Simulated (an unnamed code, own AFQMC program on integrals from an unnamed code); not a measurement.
# SiH2 (singlet): quantum Monte Carlo beside coupled cluster as a free ligand, def2-TZVP, part 2 of 2

unnamed code, Gaussian basis, and an in-house AFQMC program on its integrals; all values are calculated; def2-TZVP, frozen cores. The steps go on from the part before.

### Step 13. Free-projection AFQMC, CISD trial on RHF

It reads the integrals that the CCSD(T) run on this determinant wrote.

On the command line:

```sh
afqmc ham --method free --trial cisd --walkers 4000 --time-step 0.03 --max-blocks 4000 --target-error 0.00018 --factor-cut 1e-05 --seed 5296 --times 0,0.3,0.6,1.2,1.8,2.4,3.6,4.8,6 --taylor-order 8
```

Log:

```text
orbitals 44  electrons 3 3  factors 306 of 318
reference energy -290.02562077 Eh
CCSD correlation -0.13084156 Eh in 11 cycles, weight of the determinant in the CISD state 0.9040
repeat  energy at the last time / Eh  error
    10  -290.160919  0.000111
    20  -290.160936  0.000094
    30  -290.160904  0.000069
time / (1/Eh)  energy / Eh  error  mean overlap
  0.00  -290.156465  0.000019  1.1062
  0.30  -290.158615  0.000025  1.1034
  0.60  -290.159564  0.000026  1.1034
  1.20  -290.160339  0.000024  1.1040
  1.80  -290.160618  0.000029  1.1071
  2.40  -290.160805  0.000035  1.1069
  3.60  -290.160818  0.000038  1.1103
  4.80  -290.160880  0.000044  1.1110
  6.00  -290.160914  0.000067  1.1206
energy -290.160914 +/- 0.000067 Eh
```

Hardware: 1 × NVIDIA H100 80GB HBM3 with 1 thread of AMD EPYC 7R13 (Zen 3), shared host.

Energy -7895.6807 ± 0.0018 eV. Caveats: remainder of the start not in the error.

### Step 14. UHF

Input file in.yaml:

```yaml
crystal:
  periodic: [false, false, false]
  atoms:
    - {symbol: Si, position_ang: [0.149716, -1.000049, -0.080226]}
    - {symbol: H, position_ang: [-0.436881, -1.971614, 0.951893]}
    - {symbol: H, position_ang: [-0.464985, -1.803297, -1.233587]}
basis:
  gaussian: {orbitals: def2-TZVP}
magnetization: {spin_polarized: true, initial_magnetization: 0}
hamiltonian: {xc: hf}
output: {orbitals: {seedname: orbitals}}
```

On the command line:

```sh
dft run in.yaml --threads 1 --pin off --events-out ev --progress --plain --max-ram 24576MiB --backend cuda --devices 0, --max-vram 18GiB
```

Log:

```text
Functional definition: HF
  name "HF"
  cite "Fock, Z. Phys. 61, 126 (1930) doi:10.1007/BF01340294"
  parent pbe
  exchange = exact_x
  correlation = 0
396 factors; their error is unknown
mean field evaluation 1: about -7891.4824 eV, gradient 5.5e0 eV
mean field evaluation 2: about -7891.8107 eV, gradient 1.6e0 eV
mean field evaluation 4: about -7891.8496 eV, gradient 9.7e-2 eV
mean field evaluation 8: about -7891.9990 eV, gradient 1.7e-5 eV
mean field evaluation 16: about -7892.1078 eV, gradient 2.1e-1 eV
mean field -7892.10850421 eV, -290.0296380664 hartree, gradient 1.3e-5 eV, S^2 0.411038; 2 other end points of the search recorded, 0 dependent functions left out
reference -7892.10850421 eV, -290.0296380664 hartree; 8, 8 occupied and 41, 41 virtual orbitals, 396 factors
Total energy: -7892.10850421 eV, -290.0296380664 hartree
```

It took 6.5 s on 1 × NVIDIA H100 80GB HBM3 with 1 thread of AMD EPYC 7R13 (Zen 3), shared host; peak host memory 1.6 GiB.

From the report: ⟨S²⟩ of the determinant 0.411 (pure singlet: 0.00).

### Step 15. CCSD(T) on UHF

Edit in.yaml of step 14 so:

```diff
@@ -9,3 +9,2 @@
 magnetization: {spin_polarized: true, initial_magnetization: 0}
-hamiltonian: {xc: hf}
-output: {orbitals: {seedname: orbitals}}
+correlation: {method: ccsd_t, electrons: outside_noble_gas, hamiltonian_folder: ham}
```

The command is unchanged.

Log (excerpt; [...] marks lines left out):

```text
Functional definition: HF
  name "HF"
  cite "Fock, Z. Phys. 61, 126 (1930) doi:10.1007/BF01340294"
  parent pbe
[...]
318 factors; integrals over basis functions are off by at most 5.7e-4 eV
[...]
mean field -7892.10864445 eV, -290.0296432202 hartree, gradient 5.3e-6 eV, S^2 0.411038; 4 other end points of the search recorded, 0 dependent functions left out
determinant -7892.10864445 eV, -290.0296432202 hartree, with singles and doubles -7895.57802075 eV, -290.1571404477 hartree
determinant -7890.55521871 eV, -289.9725558773 hartree, with singles and doubles -7893.93053271 eV, -290.0965963788 hartree
determinant -7891.99918792 eV, -290.0256207670 hartree, with singles and doubles -7895.62289190 eV, -290.1587894320 hartree
5 core orbitals not correlated: weight in the atoms' cores, before any rotation towards them, 1.000 or more for the frozen orbitals, at most 0.000 for the correlated occupied ones
reference -7892.10864445 eV, -290.0296432202 hartree; 3, 3 occupied and 41, 41 virtual orbitals, 318 factors
second order -2.49988208 eV of doubles, -0.00000000 eV of singles
cycle   1  -3.41765705 eV  change   -1.8e-1 eV  update   2.3e-2
[...]
cycle  12  -3.43907778 eV  change    8.6e-7 eV  update   6.3e-6
perturbative correction -0.09853184 eV, -0.0036209784 hartree
Total energy: -7895.64625407 eV, -290.1596479758 hartree
```

Run time: 7 s. Hardware: 1 × NVIDIA H100 80GB HBM3 with 1 thread of AMD EPYC 7R13 (Zen 3), shared host; peak host memory 1.6 GiB.

From the report: ⟨S²⟩ of the determinant 0.411 (pure singlet: 0.00); correlation -3.5376 eV; T1 0.112; largest double amplitude 0.11.

This run also writes the integrals to the folder ham.

### Step 16. CCSDT(Q) on UHF

Edit in.yaml of step 15 so:

```diff
@@ -9,2 +9,2 @@
 magnetization: {spin_polarized: true, initial_magnetization: 0}
-correlation: {method: ccsd_t, electrons: outside_noble_gas, hamiltonian_folder: ham}
+correlation: {method: ccsdt_q, electrons: outside_noble_gas}
```

The command is unchanged.

Log (excerpt; [...] marks lines left out):

```text
Functional definition: HF
  name "HF"
  cite "Fock, Z. Phys. 61, 126 (1930) doi:10.1007/BF01340294"
  parent pbe
[...]
621 factors; integrals over basis functions are off by at most 2.1e-7 eV
[...]
mean field -7892.10864899 eV, -290.0296433870 hartree, gradient 2.6e-6 eV, S^2 0.411039; 4 other end points of the search recorded, 0 dependent functions left out
determinant -7892.10864899 eV, -290.0296433870 hartree, with singles and doubles -7895.57804105 eV, -290.1571411934 hartree
determinant -7890.55522260 eV, -289.9725560201 hartree, with singles and doubles -7893.93054660 eV, -290.0965968892 hartree
determinant -7891.99919216 eV, -290.0256209229 hartree, with singles and doubles -7895.62291307 eV, -290.1587902099 hartree
5 core orbitals not correlated: weight in the atoms' cores, before any rotation towards them, 1.000 or more for the frozen orbitals, at most 0.000 for the correlated occupied ones
reference -7892.10864899 eV, -290.0296433870 hartree; 3, 3 occupied and 41, 41 virtual orbitals, 621 factors
second order -2.49990477 eV of doubles, -0.00000000 eV of singles
cycle   1  -2.99479567 eV  change   -4.9e-1 eV  update   7.1e-2
[...]
cycle  18  -3.56592132 eV  change    6.3e-7 eV  update   3.0e-7
perturbative correction -0.00433561 eV, -0.0001593307 hartree
Total energy: -7895.67890592 eV, -290.1608479090 hartree
```

It took 7 s on 1 × NVIDIA H100 80GB HBM3 with 1 thread of AMD EPYC 7R13 (Zen 3), shared host; peak host memory 1.6 GiB.

From the report: ⟨S²⟩ of the determinant 0.411 (pure singlet: 0.00); correlation -3.5703 eV; T1 0.121; largest double amplitude 0.13.

### Step 17. CCSDTQ on UHF

Edit in.yaml of step 16 so:

```diff
@@ -9,2 +9,2 @@
 magnetization: {spin_polarized: true, initial_magnetization: 0}
-correlation: {method: ccsdt_q, electrons: outside_noble_gas}
+correlation: {method: ccsdtq, electrons: outside_noble_gas}
```

Launched as before.

Log (excerpt; [...] marks lines left out):

```text
Functional definition: HF
  name "HF"
  cite "Fock, Z. Phys. 61, 126 (1930) doi:10.1007/BF01340294"
  parent pbe
[...]
621 factors; integrals over basis functions are off by at most 2.1e-7 eV
[...]
mean field -7892.10864899 eV, -290.0296433870 hartree, gradient 2.6e-6 eV, S^2 0.411039; 4 other end points of the search recorded, 0 dependent functions left out
determinant -7892.10864899 eV, -290.0296433870 hartree, with singles and doubles -7895.57804105 eV, -290.1571411934 hartree
determinant -7890.55522260 eV, -289.9725560201 hartree, with singles and doubles -7893.93054660 eV, -290.0965968892 hartree
determinant -7891.99919216 eV, -290.0256209229 hartree, with singles and doubles -7895.62291307 eV, -290.1587902099 hartree
5 core orbitals not correlated: weight in the atoms' cores, before any rotation towards them, 1.000 or more for the frozen orbitals, at most 0.000 for the correlated occupied ones
reference -7892.10864899 eV, -290.0296433870 hartree; 3, 3 occupied and 41, 41 virtual orbitals, 621 factors
second order -2.49990477 eV of doubles, -0.00000000 eV of singles
cycle   1  -2.99479567 eV  change   -4.9e-1 eV  update   7.1e-2
[...]
cycle  18  -3.57074963 eV  change    6.0e-7 eV  update   4.5e-7
Total energy: -7895.67939862 eV, -290.1608660156 hartree
```

Wall time 29 s (1 × NVIDIA H100 80GB HBM3 with 1 thread of AMD EPYC 7R13 (Zen 3), shared host); peak host memory 1.6 GiB.

From the report: ⟨S²⟩ of the determinant 0.411 (pure singlet: 0.00); correlation -3.5707 eV; T1 0.122; largest double amplitude 0.13.

### Step 18. Phaseless AFQMC, CISD trial on UHF

It reads the integrals that the CCSD(T) run on this determinant wrote.

On the command line:

```sh
afqmc ham --method phaseless --trial cisd --walkers 4000 --populations 20 --least-time 60 --time-step 0.005 --steps-per-block 50 --equilibration-blocks 28 --max-blocks 4000 --target-error 9e-05 --factor-cut 1e-05 --start spin_pure --seed 3462 --release-times 0.24,0.5,1,1.5 --release-step 0.02 --release-every 3 --taylor-order 6
```

Log:

```text
orbitals 44  electrons 3 3  factors 306 of 318
reference energy -290.02964322 Eh
CCSD correlation -0.12638390 Eh in 15 cycles, weight of the determinant in the CISD state 0.7697
energy of the start -290.141984 Eh
 block  time / (1/Eh)  mean weight  energy / Eh
     1     0.250  0.9998  -290.147596
     2     0.500  1.0001  -290.151181
     3     0.750  1.0001  -290.153886
     4     1.000  0.9999  -290.155380
     5     1.250  1.0002  -290.156670
     6     1.500  1.0000  -290.157312
     7     1.750  0.9998  -290.158019
     8     2.000  1.0003  -290.158447
     9     2.250  0.9998  -290.158887
    10     2.500  0.9999  -290.159305
    11     2.750  1.0001  -290.159447
    13     3.250  1.0001  -290.159666
    15     3.750  0.9999  -290.160445
    17     4.250  1.0000  -290.160497
    19     4.750  1.0001  -290.160090
    21     5.250  0.9999  -290.160015
    23     5.750  1.0001  -290.160270
    25     6.250  0.9998  -290.160392
    27     6.750  1.0000  -290.160492
    29     7.250  0.9998  -290.160303
    31     7.750  1.0001  -290.160704
    33     8.250  1.0001  -290.160460
    35     8.750  0.9998  -290.160596
    37     9.250  1.0000  -290.160183
    39     9.750  1.0000  -290.160421
    41    10.250  0.9997  -290.160417
    43    10.750  1.0000  -290.160397
    45    11.250  0.9998  -290.160539
    47    11.750  0.9999  -290.160692
    49    12.250  1.0000  -290.159811
    51    12.750  0.9999  -290.160079
    53    13.250  1.0000  -290.160606
    55    13.750  0.9999  -290.160385
    57    14.250  0.9997  -290.160965
    59    14.750  1.0000  -290.160725
    61    15.250  0.9999  -290.160520
    63    15.750  1.0000  -290.160723
    65    16.250  0.9999  -290.161028
    67    16.750  1.0000  -290.160983
    69    17.250  0.9997  -290.160436
    71    17.750  1.0000  -290.160669
    73    18.250  1.0001  -290.160164
    75    18.750  0.9995  -290.160340
    77    19.250  1.0001  -290.160411
    79    19.750  0.9998  -290.160323
    81    20.250  0.9997  -290.160446
    83    20.750  1.0000  -290.160173
    85    21.250  1.0000  -290.160688
    87    21.750  1.0000  -290.161023
error from the spread of 20 populations
released: time / (1/Eh)  energy / Eh  error  mean overlap
  0.24  -290.160577  0.000071  0.9998
  0.50  -290.160775  0.000097  0.9987
  1.00  -290.160699  0.000070  1.0019
  1.50  -290.160799  0.000087  1.0007
energy -290.160482 +/- 0.000088 Eh
```

Energy -7895.6689 ± 0.0024 eV. Caveats: constraint bias not in the error.

### Step 19. Phaseless AFQMC, single-determinant trial on UHF

It reads the integrals that the CCSD(T) run on this determinant wrote.

On the command line:

```sh
afqmc ham --method phaseless --trial hf --walkers 4000 --populations 20 --least-time 40 --time-step 0.005 --steps-per-block 20 --equilibration-blocks 112 --max-blocks 4000 --target-error 0.00045 --factor-cut 1e-05 --start spin_pure --seed 5354 --taylor-order 6
```

Log:

```text
orbitals 44  electrons 3 3  factors 306 of 318
reference energy -290.02964322 Eh
CCSD correlation -0.12638390 Eh in 15 cycles, weight of the determinant in the CISD state 0.7697
energy of the start -290.034334 Eh
 block  time / (1/Eh)  mean weight  energy / Eh
     1     0.100  1.0004  -290.055998
     2     0.200  1.0007  -290.072784
     3     0.300  1.0007  -290.085939
     4     0.400  1.0008  -290.096421
     5     0.500  1.0007  -290.104484
     6     0.600  1.0004  -290.111866
     7     0.700  1.0002  -290.118274
     8     0.800  1.0004  -290.123236
     9     0.900  1.0000  -290.127526
    10     1.000  1.0002  -290.131500
    11     1.100  1.0002  -290.135029
    16     1.600  1.0002  -290.146987
    21     2.100  1.0000  -290.151790
    26     2.600  1.0000  -290.156304
    31     3.100  1.0000  -290.159512
    36     3.600  1.0000  -290.158623
    41     4.100  0.9998  -290.160272
    46     4.600  1.0000  -290.157753
    51     5.100  1.0000  -290.159907
    56     5.600  1.0000  -290.162348
    61     6.100  1.0001  -290.159621
    66     6.600  1.0003  -290.162836
    71     7.100  0.9999  -290.160140
    76     7.600  1.0002  -290.159974
    81     8.100  1.0002  -290.159654
    86     8.600  1.0001  -290.162058
    91     9.100  1.0001  -290.159417
    96     9.600  1.0001  -290.159704
   101    10.100  1.0000  -290.158980
   106    10.600  0.9998  -290.159880
   111    11.100  1.0001  -290.161209
   116    11.600  1.0000  -290.162347
   121    12.100  0.9998  -290.162751
   126    12.600  1.0001  -290.161675
   131    13.100  1.0003  -290.161052
   136    13.600  1.0001  -290.162273
   141    14.100  0.9999  -290.161265
   146    14.600  1.0004  -290.164058
   151    15.100  0.9998  -290.165917
   156    15.600  1.0001  -290.162384
   161    16.100  1.0001  -290.163810
   166    16.600  1.0000  -290.161471
   171    17.100  1.0002  -290.159874
   176    17.600  1.0000  -290.161639
   181    18.100  0.9998  -290.159351
   186    18.600  1.0002  -290.159306
   191    19.100  0.9999  -290.159058
   196    19.600  1.0001  -290.162214
   201    20.100  1.0000  -290.160704
   206    20.600  1.0000  -290.160710
   211    21.100  1.0000  -290.159180
error from the spread of 20 populations
energy -290.161551 +/- 0.000423 Eh
```

Energy -7895.6980 ± 0.0115 eV. Caveats: constraint bias not in the error.

### Step 20. Free-projection AFQMC, CISD trial on UHF

It reads the integrals that the CCSD(T) run on this determinant wrote.

On the command line:

```sh
afqmc ham --method free --trial cisd --walkers 4000 --time-step 0.03 --max-blocks 4000 --target-error 0.00018 --factor-cut 1e-05 --seed 5296 --times 0,0.3,0.6,1.2,1.8,2.4,3.6,4.8,6 --taylor-order 8
```

Log:

```text
orbitals 44  electrons 3 3  factors 306 of 318
reference energy -290.02964322 Eh
CCSD correlation -0.12638390 Eh in 15 cycles, weight of the determinant in the CISD state 0.7697
repeat  energy at the last time / Eh  error
    10  -290.160880  0.000222
    20  -290.160860  0.000164
    30  -290.160861  0.000122
time / (1/Eh)  energy / Eh  error  mean overlap
  0.00  -290.156012  0.000025  1.2991
  0.30  -290.158149  0.000035  1.2961
  0.60  -290.159180  0.000037  1.2946
  1.20  -290.160080  0.000042  1.2923
  1.80  -290.160399  0.000046  1.2938
  2.40  -290.160575  0.000054  1.2957
  3.60  -290.160712  0.000076  1.2999
  4.80  -290.160736  0.000078  1.3027
  6.00  -290.160903  0.000125  1.3140
energy -290.160903 +/- 0.000125 Eh
```

Energy -7895.6804 ± 0.0034 eV. Caveats: remainder of the start not in the error; start is not spin pure.

### Step 21. AFQMC on the ladder

On the RHF determinant, counted from CCSDTQ (a yardstick, not exact):

```tsv
level	energy (eV)	from CCSDTQ (meV)	statistical error (meV)
HF	-7891.9992	+3681.4	
MP2	-7894.7834	+897.2	
CCSD	-7895.5596	+121.0	
CCSD(T)	-7895.6547	+25.9	
CCSDT(Q)	-7895.6799	+0.7	
CCSDTQ	-7895.6806	0.0	
Phaseless AFQMC, CISD trial, step 0.005, 4000 walkers	-7895.6705	+10.1	2.4
Phaseless AFQMC, single-determinant trial, step 0.005, 4000 walkers	-7895.7245	-43.9	11.9
Free-projection AFQMC, CISD trial, step 0.03, 4000 walkers	-7895.6807	-0.1	1.8
```

On the UHF determinant, counted from CCSDTQ (a yardstick, not exact):

```tsv
level	energy (eV)	from CCSDTQ (meV)	statistical error (meV)
HF	-7892.1086	+3570.8	
MP2	-7894.6085	+1070.9	
CCSD	-7895.5477	+131.7	
CCSD(T)	-7895.6463	+33.1	
CCSDT(Q)	-7895.6789	+0.5	
CCSDTQ	-7895.6794	0.0	
Phaseless AFQMC, CISD trial, step 0.005, 4000 walkers	-7895.6689	+10.5	2.4
Phaseless AFQMC, single-determinant trial, step 0.005, 4000 walkers	-7895.6980	-18.6	11.5
Free-projection AFQMC, CISD trial, step 0.03, 4000 walkers	-7895.6804	-1.0	3.4
```

The functionals' totals stand on their own zeros and serve differences with other points: PBE -7903.763 eV; r2SCAN -7907.049 eV; PBE0 -7904.528 eV; B3LYP -7908.746 eV; wB97M-V -7907.302 eV; B2PLYP -7904.599 eV.

### Step 22. Outcome

This closing draws on all 2 parts.

| quantity | value |
| --- | --- |
| CCSD(T) on RHF from CCSDTQ | +25.9 meV |
| Phaseless AFQMC, CISD trial on RHF from CCSDTQ | +10.1 ± 2.4 meV |
| Phaseless AFQMC, single-determinant trial on RHF from CCSDTQ | -43.9 ± 11.9 meV |
| Free-projection AFQMC, CISD trial on RHF from CCSDTQ | -0.1 ± 1.8 meV |
| CCSD(T) on UHF from CCSDTQ | +33.1 meV |
| Phaseless AFQMC, CISD trial on UHF from CCSDTQ | +10.5 ± 2.4 meV |
| Phaseless AFQMC, single-determinant trial on UHF from CCSDTQ | -18.6 ± 11.5 meV |
| Free-projection AFQMC, CISD trial on UHF from CCSDTQ | -1.0 ± 3.4 meV |

What this shows: On RHF the phaseless walk with the CISD trial lies +10.1 meV from CCSDTQ, 4 times its error bar. A single-determinant trial moves the result by -54.0 meV. Free projection has no constraint; at the last time it gives -0.1 ± 1.8 meV. On UHF the phaseless walk with the CISD trial lies +10.5 meV from CCSDTQ, 4 times its error bar. Free projection has no constraint; at the last time it gives -1.0 ± 3.4 meV, and from a start that isn't spin pure other spins can mix in. Error bars are statistical and leave out the constraint, the time step and what remains of the start.
